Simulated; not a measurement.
Rock-salt BaO was calculated with r²SCAN (plane waves, PAW).

Settings: plane-wave cutoff 600 eV, 8×8×8 k mesh, scalar-relativistic PAW data made under PBE.

Computed at the level's own relaxed cell.

```xyz
2
Lattice="0.0000 2.7720 2.7720 2.7720 0.0000 2.7720 2.7720 2.7720 0.0000" Properties=species:S:1:pos:R:3 pbc="T T T"
Ba     0.0000     0.0000     0.0000
O      2.7720     2.7720     2.7720
```

Task: Give the elastic tensor (Voigt notation, GPa, ions relaxed, in the Cartesian axes of the cell as printed).

Result: 
```
  131.2    48.0    48.0     0.0     0.0     0.0
   48.0   131.2    48.0     0.0     0.0     0.0
   48.0    48.0   131.2     0.0     0.0     0.0
    0.0     0.0     0.0    34.5     0.0     0.0
    0.0     0.0     0.0     0.0    34.5     0.0
    0.0     0.0     0.0     0.0     0.0    34.5
```

Measured, for comparison: elastic constant C11 126 GPa, elastic constant C12 50.0 GPa, elastic constant C44 33.7 GPa (temperature not stated, no zero-point or thermal correction; as tabulated in Oses et al. (2018), arXiv:1811.08464). Computed less measured: elastic constant C11 about +4 %, elastic constant C12 about -4 %, elastic constant C44 about +2 %. A static lattice is as a rule a little smaller and stiffer than an uncorrected measurement, which can account for part of this in the elastic constant C11, elastic constant C44.

Static lattice: no zero-point or thermal effects.
